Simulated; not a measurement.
**BeNaH (singlet): PBE, r2SCAN, PBE0 over a scan of the distance Be1–H3, cc-pVTZ**

Aim: run BeNaH (singlet) with these functionals over a scan of the distance Be1–H3, and hold them against the top wave-function level at the same points.

Method: cc-pVTZ, all electrons in the functionals; program: unnamed code, Gaussian basis.

To be run: PBE, r2SCAN, PBE0, at 1.084 Å; 1.216 Å; 1.369 Å; 1.475 Å; 1.680 Å; 1.862 Å; 2.159 Å; 2.572 Å; 2.997 Å; 3.628 Å; 4.566 Å.

34 further runs of the same task are left out: 22 for a known fault of the program, 10 that didn't finish, 2 set aside as unsound or not needed. Runs told in other sessions of the task aren't counted.

### 1 The system

The geometry derives from a PBE0/def2-TZVP stationary point (not a proven minimum). One bond is set to the value named and the two fragments are kept rigid.

3 atoms, charge 0, spin multiplicity 1.

Atoms are counted from 1 here; the program's logs count them from 0.

Bond lengths: Be1–H3 1.369 Å.

No dispersion term is added.

The geometry shown and the zero of energy belong to the point 1.369 Å. The yardstick, FCI, and other wave-function levels (R restricted, U unrestricted, valence and pair active spaces) come from earlier runs.

### 2 PBE, 1.084 Å

Input file in.yaml:

```yaml
crystal:
  periodic: [false, false, false]
  atoms:
    - {symbol: Be, position_ang: [0.000000, 0.000000, 0.531133]}
    - {symbol: Na, position_ang: [0.000000, 0.000000, -2.146267]}
    - {symbol: H, position_ang: [0.000000, 0.000000, 1.615133]}
basis:
  gaussian: {orbitals: cc-pVTZ}
magnetization: {spin_polarized: true, initial_magnetization: 0}
hamiltonian: {xc: {name: PBE}}
output: {orbitals: {seedname: orbitals}}
```

Command:

```sh
> dft run in.yaml --threads 1 --pin off --events-out ev --progress --plain --max-ram 2393MiB
```

Standard output (excerpt; [...] marks lines left out):

```text
Functional definition: PBE
  name "PBE"
  cite "Perdew, Burke & Ernzerhof, Phys. Rev. Lett. 77, 3865 (1996) doi:10.1103/PhysRevLett.77.3865"
  parent pbe
[...]
486 factors; their error is unknown
[...]
mean field -4827.46748198 eV, -177.4061577880 hartree, gradient 2.2e-5 eV, S^2 0.000000; 2 other end points of the search recorded, 0 dependent functions left out
reference -4827.46753153 eV, -177.4061596087 hartree; 8, 8 occupied and 70, 70 virtual orbitals, 486 factors
Total energy: -4827.46753153 eV, -177.4061596087 hartree
```

It took 2.3 s on 1 thread of Intel Xeon at 2.60GHz, shared host.

From the report: ⟨S²⟩ of the determinant 0.000 (pure singlet: 0.00).

### 3 PBE, 1.216 Å

Input file in.yaml:

```yaml
crystal:
  periodic: [false, false, false]
  atoms:
    - {symbol: Be, position_ang: [0.000000, 0.000000, 0.487133]}
    - {symbol: Na, position_ang: [0.000000, 0.000000, -2.190267]}
    - {symbol: H, position_ang: [0.000000, 0.000000, 1.703133]}
basis:
  gaussian: {orbitals: cc-pVTZ}
hamiltonian: {xc: {name: PBE}}
output: {orbitals: {seedname: orbitals}}
```

Same command.

Standard output (excerpt; [...] marks lines left out):

```text
Functional definition: PBE
  name "PBE"
  cite "Perdew, Burke & Ernzerhof, Phys. Rev. Lett. 77, 3865 (1996) doi:10.1103/PhysRevLett.77.3865"
  parent pbe
[...]
486 factors; their error is unknown
[...]
mean field -4828.07221760 eV, -177.4283814120 hartree, gradient 3.1e-5 eV, S^2 0.000000; 0 other end points of the search recorded, 0 dependent functions left out
reference -4828.07226791 eV, -177.4283832608 hartree; 8, 8 occupied and 70, 70 virtual orbitals, 486 factors
Total energy: -4828.07226791 eV, -177.4283832608 hartree
```

It took 1 s on 1 thread of Intel Xeon at 2.60GHz, shared host.

### 4 PBE, 1.369 Å

Input file in.yaml:

```yaml
crystal:
  periodic: [false, false, false]
  atoms:
    - {symbol: Be, position_ang: [0.000000, 0.000000, 0.436100]}
    - {symbol: Na, position_ang: [0.000000, 0.000000, -2.241300]}
    - {symbol: H, position_ang: [0.000000, 0.000000, 1.805200]}
basis:
  gaussian: {orbitals: cc-pVTZ}
hamiltonian: {xc: {name: PBE}}
output: {orbitals: {seedname: orbitals}}
```

Launched as before.

Standard output (excerpt; [...] marks lines left out):

```text
Functional definition: PBE
  name "PBE"
  cite "Perdew, Burke & Ernzerhof, Phys. Rev. Lett. 77, 3865 (1996) doi:10.1103/PhysRevLett.77.3865"
  parent pbe
[...]
486 factors; their error is unknown
[...]
mean field -4828.25356498 eV, -177.4350458053 hartree, gradient 4.0e-5 eV, S^2 0.000000; 0 other end points of the search recorded, 0 dependent functions left out
reference -4828.25361621 eV, -177.4350476877 hartree; 8, 8 occupied and 70, 70 virtual orbitals, 486 factors
Total energy: -4828.25361621 eV, -177.4350476877 hartree
```

Wall time 1 s (1 thread of Intel Xeon at 2.60GHz, shared host).

### 5 PBE, 1.475 Å

Input file in.yaml:

```yaml
crystal:
  periodic: [false, false, false]
  atoms:
    - {symbol: Be, position_ang: [0.000000, 0.000000, -0.400800]}
    - {symbol: Na, position_ang: [0.000000, 0.000000, 2.276600]}
    - {symbol: H, position_ang: [0.000000, 0.000000, -1.875800]}
basis:
  gaussian: {orbitals: cc-pVTZ}
hamiltonian: {xc: {name: PBE}}
output: {orbitals: {seedname: orbitals}}
```

Launched as before.

Standard output (excerpt; [...] marks lines left out):

```text
Functional definition: PBE
  name "PBE"
  cite "Perdew, Burke & Ernzerhof, Phys. Rev. Lett. 77, 3865 (1996) doi:10.1103/PhysRevLett.77.3865"
  parent pbe
[...]
486 factors; their error is unknown
[...]
mean field -4828.19200492 eV, -177.4327835147 hartree, gradient 5.3e-5 eV, S^2 0.000000; 0 other end points of the search recorded, 0 dependent functions left out
reference -4828.19205692 eV, -177.4327854255 hartree; 8, 8 occupied and 70, 70 virtual orbitals, 486 factors
Total energy: -4828.19205692 eV, -177.4327854255 hartree
```

Run time: 0.9 s. Hardware: 1 thread of Intel Xeon at 2.60GHz, shared host.

From 1.369 Å: +0.062 eV.

### 6 PBE, 1.680 Å

Input file in.yaml:

```yaml
crystal:
  periodic: [false, false, false]
  atoms:
    - {symbol: Be, position_ang: [0.000000, 0.000000, 0.332467]}
    - {symbol: Na, position_ang: [0.000000, 0.000000, -2.344933]}
    - {symbol: H, position_ang: [0.000000, 0.000000, 2.012467]}
basis:
  gaussian: {orbitals: cc-pVTZ}
hamiltonian: {xc: {name: PBE}}
output: {orbitals: {seedname: orbitals}}
```

Same command.

Standard output (excerpt; [...] marks lines left out):

```text
Functional definition: PBE
  name "PBE"
  cite "Perdew, Burke & Ernzerhof, Phys. Rev. Lett. 77, 3865 (1996) doi:10.1103/PhysRevLett.77.3865"
  parent pbe
[...]
486 factors; their error is unknown
[...]
mean field -4827.85452308 eV, -177.4203812858 hartree, gradient 4.3e-5 eV, S^2 0.000000; 0 other end points of the search recorded, 0 dependent functions left out
reference -4827.85457654 eV, -177.4203832505 hartree; 8, 8 occupied and 70, 70 virtual orbitals, 486 factors
Total energy: -4827.85457654 eV, -177.4203832505 hartree
```

Run time: 0.78 s. Hardware: 1 thread of Intel Xeon at 2.60GHz, shared host.

From 1.369 Å: +0.399 eV.

### 7 PBE, 1.862 Å

Input file in.yaml:

```yaml
crystal:
  periodic: [false, false, false]
  atoms:
    - {symbol: Be, position_ang: [0.000000, 0.000000, 0.271800]}
    - {symbol: Na, position_ang: [0.000000, 0.000000, -2.405600]}
    - {symbol: H, position_ang: [0.000000, 0.000000, 2.133800]}
basis:
  gaussian: {orbitals: cc-pVTZ}
hamiltonian: {xc: {name: PBE}}
output: {orbitals: {seedname: orbitals}}
```

Launched as before.

Standard output (excerpt; [...] marks lines left out):

```text
Functional definition: PBE
  name "PBE"
  cite "Perdew, Burke & Ernzerhof, Phys. Rev. Lett. 77, 3865 (1996) doi:10.1103/PhysRevLett.77.3865"
  parent pbe
[...]
486 factors; their error is unknown
[...]
mean field -4827.45216090 eV, -177.4055947484 hartree, gradient 5.8e-5 eV, S^2 0.000000; 0 other end points of the search recorded, 0 dependent functions left out
reference -4827.45221546 eV, -177.4055967535 hartree; 8, 8 occupied and 70, 70 virtual orbitals, 486 factors
Total energy: -4827.45221546 eV, -177.4055967535 hartree
```

It took 0.94 s on 1 thread of Intel Xeon at 2.60GHz, shared host.

From 1.369 Å: +0.801 eV.

### 8 PBE, 2.159 Å

Input file in.yaml:

```yaml
crystal:
  periodic: [false, false, false]
  atoms:
    - {symbol: Be, position_ang: [0.000000, 0.000000, 0.172800]}
    - {symbol: Na, position_ang: [0.000000, 0.000000, -2.504600]}
    - {symbol: H, position_ang: [0.000000, 0.000000, 2.331800]}
basis:
  gaussian: {orbitals: cc-pVTZ}
hamiltonian: {xc: {name: PBE}}
output: {orbitals: {seedname: orbitals}}
```

Same command.

Standard output (excerpt; [...] marks lines left out):

```text
Functional definition: PBE
  name "PBE"
  cite "Perdew, Burke & Ernzerhof, Phys. Rev. Lett. 77, 3865 (1996) doi:10.1103/PhysRevLett.77.3865"
  parent pbe
[...]
486 factors; their error is unknown
[...]
mean field -4826.77654233 eV, -177.3807662241 hartree, gradient 4.1e-5 eV, S^2 0.000000; 0 other end points of the search recorded, 0 dependent functions left out
reference -4826.77659833 eV, -177.3807682821 hartree; 8, 8 occupied and 70, 70 virtual orbitals, 486 factors
Total energy: -4826.77659833 eV, -177.3807682821 hartree
```

It took 0.9 s on 1 thread of Intel Xeon at 2.60GHz, shared host.

From 1.369 Å: +1.477 eV.

### 9 PBE, 2.572 Å

Input file in.yaml:

```yaml
crystal:
  periodic: [false, false, false]
  atoms:
    - {symbol: Be, position_ang: [0.000000, 0.000000, 0.035133]}
    - {symbol: Na, position_ang: [0.000000, 0.000000, -2.642267]}
    - {symbol: H, position_ang: [0.000000, 0.000000, 2.607133]}
basis:
  gaussian: {orbitals: cc-pVTZ}
magnetization: {spin_polarized: true, initial_magnetization: 0}
hamiltonian: {xc: {name: PBE}}
output: {orbitals: {seedname: orbitals}}
```

Same command.

Standard output (excerpt; [...] marks lines left out):

```text
Functional definition: PBE
  name "PBE"
  cite "Perdew, Burke & Ernzerhof, Phys. Rev. Lett. 77, 3865 (1996) doi:10.1103/PhysRevLett.77.3865"
  parent pbe
[...]
486 factors; their error is unknown
[...]
mean field -4825.97064800 eV, -177.3511501535 hartree, gradient 5.7e-6 eV, S^2 0.000000; 3 other end points of the search recorded, 0 dependent functions left out
reference -4825.97070522 eV, -177.3511522563 hartree; 8, 8 occupied and 70, 70 virtual orbitals, 486 factors
Total energy: -4825.97070522 eV, -177.3511522563 hartree
```

It took 2.9 s on 1 thread of Intel Xeon at 2.60GHz, shared host.

From the report: ⟨S²⟩ of the determinant 0.000 (pure singlet: 0.00).

From 1.369 Å: +2.283 eV.

### 10 PBE, 2.997 Å

Input file in.yaml:

```yaml
crystal:
  periodic: [false, false, false]
  atoms:
    - {symbol: Be, position_ang: [0.000000, 0.000000, 0.106533]}
    - {symbol: Na, position_ang: [0.000000, 0.000000, 2.783933]}
    - {symbol: H, position_ang: [0.000000, 0.000000, -2.890467]}
basis:
  gaussian: {orbitals: cc-pVTZ}
magnetization: {spin_polarized: true, initial_magnetization: 0}
hamiltonian: {xc: {name: PBE}}
output: {orbitals: {seedname: orbitals}}
```

Same command.

Standard output (excerpt; [...] marks lines left out):

```text
Functional definition: PBE
  name "PBE"
  cite "Perdew, Burke & Ernzerhof, Phys. Rev. Lett. 77, 3865 (1996) doi:10.1103/PhysRevLett.77.3865"
  parent pbe
[...]
486 factors; their error is unknown
[...]
mean field -4825.38145038 eV, -177.3294975405 hartree, gradient 2.8e-5 eV, S^2 0.312934; 9 other end points of the search recorded, 0 dependent functions left out
reference -4825.38150829 eV, -177.3294996686 hartree; 8, 8 occupied and 70, 70 virtual orbitals, 486 factors
Total energy: -4825.38150829 eV, -177.3294996686 hartree
```

Run time: 7.5 s. Hardware: 1 thread of Intel Xeon at 2.60GHz, shared host.

From the report: ⟨S²⟩ of the determinant 0.313 (pure singlet: 0.00).

From 1.369 Å: +2.872 eV.

### 11 PBE, 3.628 Å

Input file in.yaml:

```yaml
crystal:
  periodic: [false, false, false]
  atoms:
    - {symbol: Be, position_ang: [0.000000, 0.000000, -0.316867]}
    - {symbol: Na, position_ang: [0.000000, 0.000000, -2.994267]}
    - {symbol: H, position_ang: [0.000000, 0.000000, 3.311133]}
basis:
  gaussian: {orbitals: cc-pVTZ}
magnetization: {spin_polarized: true, initial_magnetization: 0}
hamiltonian: {xc: {name: PBE}}
output: {orbitals: {seedname: orbitals}}
```

Same command.

Standard output (excerpt; [...] marks lines left out):

```text
Functional definition: PBE
  name "PBE"
  cite "Perdew, Burke & Ernzerhof, Phys. Rev. Lett. 77, 3865 (1996) doi:10.1103/PhysRevLett.77.3865"
  parent pbe
[...]
486 factors; their error is unknown
[...]
mean field -4824.99926761 eV, -177.3154525827 hartree, gradient 4.3e-5 eV, S^2 0.717004; 10 other end points of the search recorded, 0 dependent functions left out
reference -4824.99932488 eV, -177.3154546872 hartree; 8, 8 occupied and 70, 70 virtual orbitals, 486 factors
Total energy: -4824.99932488 eV, -177.3154546872 hartree
```

It took 8.5 s on 1 thread of Intel Xeon at 2.60GHz, shared host.

From the report: ⟨S²⟩ of the determinant 0.717 (pure singlet: 0.00). The determinant of PBE (⟨S²⟩ 0.72) is far from a pure spin state, so its energy mixes those of several spin states; that is harmless only where they are near-degenerate.

From 1.369 Å: +3.254 eV.

### 12 PBE, 4.566 Å

Input file in.yaml:

```yaml
crystal:
  periodic: [false, false, false]
  atoms:
    - {symbol: Be, position_ang: [0.000000, 0.000000, -0.629533]}
    - {symbol: Na, position_ang: [0.000000, 0.000000, -3.306933]}
    - {symbol: H, position_ang: [0.000000, 0.000000, 3.936467]}
basis:
  gaussian: {orbitals: cc-pVTZ}
magnetization: {spin_polarized: true, initial_magnetization: 0}
hamiltonian: {xc: {name: PBE}}
output: {orbitals: {seedname: orbitals}}
```

Same command.

Standard output (excerpt; [...] marks lines left out):

```text
Functional definition: PBE
  name "PBE"
  cite "Perdew, Burke & Ernzerhof, Phys. Rev. Lett. 77, 3865 (1996) doi:10.1103/PhysRevLett.77.3865"
  parent pbe
[...]
486 factors; their error is unknown
[...]
mean field -4824.83597957 eV, -177.3094518580 hartree, gradient 8.6e-6 eV, S^2 1.000671; 12 other end points of the search recorded, 0 dependent functions left out
reference -4824.83603486 eV, -177.3094538898 hartree; 8, 8 occupied and 70, 70 virtual orbitals, 486 factors
Total energy: -4824.83603486 eV, -177.3094538898 hartree
```

Run time: 7.5 s. Hardware: 1 thread of Intel Xeon at 2.60GHz, shared host.

From the report: ⟨S²⟩ of the determinant 1.001 (pure singlet: 0.00). The determinant of PBE (⟨S²⟩ 1.00) is far from a pure spin state, so its energy mixes those of several spin states; that is harmless only where they are near-degenerate.

From 1.369 Å: +3.418 eV.

### 13 r2SCAN, 1.084 Å

Input file in.yaml:

```yaml
crystal:
  periodic: [false, false, false]
  atoms:
    - {symbol: Be, position_ang: [0.000000, 0.000000, 0.531133]}
    - {symbol: Na, position_ang: [0.000000, 0.000000, -2.146267]}
    - {symbol: H, position_ang: [0.000000, 0.000000, 1.615133]}
basis:
  gaussian: {orbitals: cc-pVTZ}
magnetization: {spin_polarized: true, initial_magnetization: 0}
hamiltonian: {xc: {name: r2SCAN}}
output: {forces: true}
```

Same command.

Standard output (excerpt; [...] marks lines left out):

```text
Functional definition: r2SCAN
  name "r2SCAN"
  cite "Furness, Kaplan, Ning, Perdew & Sun, J. Phys. Chem. Lett. 11, 8208 (2020) doi:10.1021/acs.jpclett.0c02405"
  cite "Furness, Kaplan, Ning, Perdew & Sun, J. Phys. Chem. Lett. 11, 9248 (2020) doi:10.1021/acs.jpclett.0c03077"
  parent r2scan
[...]
486 factors; their error is unknown
[...]
reference -4830.32625953 eV, -177.5112159250 hartree; 8, 8 occupied and 70, 70 virtual orbitals, 486 factors
Total energy: -4830.32625953 eV, -177.5112159250 hartree
Atom 0 at     0.000000     0.000000     0.531133 Å, force     0.000000     0.000000    -6.838066 eV/Å
Atom 1 at     0.000000     0.000000    -2.146267 Å, force    -0.000000    -0.000000    -0.065501 eV/Å
Atom 2 at     0.000000     0.000000     1.615133 Å, force    -0.000000    -0.000000     6.903567 eV/Å
Dipole moment:     0.000000    -0.000000    -0.931503 e Å
```

It took 7.5 s on 1 thread of Intel Xeon at 2.60GHz, shared host.

From the report: ⟨S²⟩ of the determinant 0.000 (pure singlet: 0.00).

### 14 r2SCAN, 1.216 Å

Input file in.yaml:

```yaml
crystal:
  periodic: [false, false, false]
  atoms:
    - {symbol: Be, position_ang: [0.000000, 0.000000, 0.487133]}
    - {symbol: Na, position_ang: [0.000000, 0.000000, -2.190267]}
    - {symbol: H, position_ang: [0.000000, 0.000000, 1.703133]}
basis:
  gaussian: {orbitals: cc-pVTZ}
hamiltonian: {xc: {name: r2SCAN}}
output: {forces: true}
```

The command is unchanged.

Standard output (excerpt; [...] marks lines left out):

```text
Functional definition: r2SCAN
  name "r2SCAN"
  cite "Furness, Kaplan, Ning, Perdew & Sun, J. Phys. Chem. Lett. 11, 8208 (2020) doi:10.1021/acs.jpclett.0c02405"
  cite "Furness, Kaplan, Ning, Perdew & Sun, J. Phys. Chem. Lett. 11, 9248 (2020) doi:10.1021/acs.jpclett.0c03077"
  parent r2scan
[...]
486 factors; their error is unknown
[...]
reference -4830.93130410 eV, -177.5334509028 hartree; 8, 8 occupied and 70, 70 virtual orbitals, 486 factors
Total energy: -4830.93130410 eV, -177.5334509028 hartree
Atom 0 at     0.000000     0.000000     0.487133 Å, force    -0.000000     0.000000    -2.590331 eV/Å
Atom 1 at     0.000000     0.000000    -2.190267 Å, force     0.000000    -0.000000    -0.062867 eV/Å
Atom 2 at     0.000000     0.000000     1.703133 Å, force     0.000000    -0.000000     2.653199 eV/Å
Dipole moment:    -0.000000     0.000000    -1.007145 e Å
```

Wall time 2 s (1 thread of Intel Xeon at 2.60GHz, shared host).

### 15 r2SCAN, 1.369 Å

Input file in.yaml:

```yaml
crystal:
  periodic: [false, false, false]
  atoms:
    - {symbol: Be, position_ang: [0.000000, 0.000000, 0.436100]}
    - {symbol: Na, position_ang: [0.000000, 0.000000, -2.241300]}
    - {symbol: H, position_ang: [0.000000, 0.000000, 1.805200]}
basis:
  gaussian: {orbitals: cc-pVTZ}
hamiltonian: {xc: {name: r2SCAN}}
output: {forces: true}
```

Same command.

Standard output (excerpt; [...] marks lines left out):

```text
Functional definition: r2SCAN
  name "r2SCAN"
  cite "Furness, Kaplan, Ning, Perdew & Sun, J. Phys. Chem. Lett. 11, 8208 (2020) doi:10.1021/acs.jpclett.0c02405"
  cite "Furness, Kaplan, Ning, Perdew & Sun, J. Phys. Chem. Lett. 11, 9248 (2020) doi:10.1021/acs.jpclett.0c03077"
  parent r2scan
[...]
486 factors; their error is unknown
[...]
reference -4831.10718552 eV, -177.5399144258 hartree; 8, 8 occupied and 70, 70 virtual orbitals, 486 factors
Total energy: -4831.10718552 eV, -177.5399144258 hartree
Atom 0 at     0.000000     0.000000     0.436100 Å, force     0.000000     0.000000     0.118883 eV/Å
Atom 1 at     0.000000     0.000000    -2.241300 Å, force    -0.000000    -0.000000    -0.056499 eV/Å
Atom 2 at     0.000000     0.000000     1.805200 Å, force    -0.000000    -0.000000    -0.062384 eV/Å
Dipole moment:    -0.000000    -0.000000    -1.116405 e Å
```

It took 1.9 s on 1 thread of Intel Xeon at 2.60GHz, shared host.

### 16 r2SCAN, 1.475 Å

Input file in.yaml:

```yaml
crystal:
  periodic: [false, false, false]
  atoms:
    - {symbol: Be, position_ang: [0.000000, 0.000000, -0.400800]}
    - {symbol: Na, position_ang: [0.000000, 0.000000, 2.276600]}
    - {symbol: H, position_ang: [0.000000, 0.000000, -1.875800]}
basis:
  gaussian: {orbitals: cc-pVTZ}
hamiltonian: {xc: {name: r2SCAN}}
```

The command is unchanged.

Standard output (excerpt; [...] marks lines left out):

```text
Functional definition: r2SCAN
  name "r2SCAN"
  cite "Furness, Kaplan, Ning, Perdew & Sun, J. Phys. Chem. Lett. 11, 8208 (2020) doi:10.1021/acs.jpclett.0c02405"
  cite "Furness, Kaplan, Ning, Perdew & Sun, J. Phys. Chem. Lett. 11, 9248 (2020) doi:10.1021/acs.jpclett.0c03077"
  parent r2scan
[...]
486 factors; their error is unknown
[...]
mean field -4831.04014293 eV, -177.5374506562 hartree, gradient 8.6e-6 eV, S^2 0.000000; 0 other end points of the search recorded, 0 dependent functions left out
reference -4831.04016025 eV, -177.5374512925 hartree; 8, 8 occupied and 70, 70 virtual orbitals, 486 factors
Total energy: -4831.04016025 eV, -177.5374512925 hartree
```

It took 1.7 s on 1 thread of Intel Xeon at 2.60GHz, shared host.

From 1.369 Å: +0.067 eV.

### 17 r2SCAN, 1.680 Å

Input file in.yaml:

```yaml
crystal:
  periodic: [false, false, false]
  atoms:
    - {symbol: Be, position_ang: [0.000000, 0.000000, 0.332467]}
    - {symbol: Na, position_ang: [0.000000, 0.000000, -2.344933]}
    - {symbol: H, position_ang: [0.000000, 0.000000, 2.012467]}
basis:
  gaussian: {orbitals: cc-pVTZ}
hamiltonian: {xc: {name: r2SCAN}}
output: {forces: true}
```

Launched as before.

Standard output (excerpt; [...] marks lines left out):

```text
Functional definition: r2SCAN
  name "r2SCAN"
  cite "Furness, Kaplan, Ning, Perdew & Sun, J. Phys. Chem. Lett. 11, 8208 (2020) doi:10.1021/acs.jpclett.0c02405"
  cite "Furness, Kaplan, Ning, Perdew & Sun, J. Phys. Chem. Lett. 11, 9248 (2020) doi:10.1021/acs.jpclett.0c03077"
  parent r2scan
[...]
486 factors; their error is unknown
[...]
reference -4830.69098310 eV, -177.5246192689 hartree; 8, 8 occupied and 70, 70 virtual orbitals, 486 factors
Total energy: -4830.69098310 eV, -177.5246192689 hartree
Atom 0 at     0.000000     0.000000     0.332467 Å, force    -0.000000    -0.000000     2.154343 eV/Å
Atom 1 at     0.000000     0.000000    -2.344933 Å, force    -0.000000     0.000000    -0.042371 eV/Å
Atom 2 at     0.000000     0.000000     2.012467 Å, force     0.000000     0.000000    -2.111972 eV/Å
Dipole moment:    -0.000000     0.000000    -1.384827 e Å
```

Wall time 1.9 s (1 thread of Intel Xeon at 2.60GHz, shared host).

From 1.369 Å: +0.416 eV.

### 18 r2SCAN, 1.862 Å

Input file in.yaml:

```yaml
crystal:
  periodic: [false, false, false]
  atoms:
    - {symbol: Be, position_ang: [0.000000, 0.000000, 0.271800]}
    - {symbol: Na, position_ang: [0.000000, 0.000000, -2.405600]}
    - {symbol: H, position_ang: [0.000000, 0.000000, 2.133800]}
basis:
  gaussian: {orbitals: cc-pVTZ}
hamiltonian: {xc: {name: r2SCAN}}
```

Launched as before.

Standard output (excerpt; [...] marks lines left out):

```text
Functional definition: r2SCAN
  name "r2SCAN"
  cite "Furness, Kaplan, Ning, Perdew & Sun, J. Phys. Chem. Lett. 11, 8208 (2020) doi:10.1021/acs.jpclett.0c02405"
  cite "Furness, Kaplan, Ning, Perdew & Sun, J. Phys. Chem. Lett. 11, 9248 (2020) doi:10.1021/acs.jpclett.0c03077"
  parent r2scan
[...]
486 factors; their error is unknown
[...]
mean field -4830.27782135 eV, -177.5094358549 hartree, gradient 3.8e-5 eV, S^2 0.000000; 0 other end points of the search recorded, 0 dependent functions left out
reference -4830.27784019 eV, -177.5094365471 hartree; 8, 8 occupied and 70, 70 virtual orbitals, 486 factors
Total energy: -4830.27784019 eV, -177.5094365471 hartree
```

It took 1.6 s on 1 thread of Intel Xeon at 2.60GHz, shared host.

From 1.369 Å: +0.829 eV.

(Part 1 of 3 ends here.)
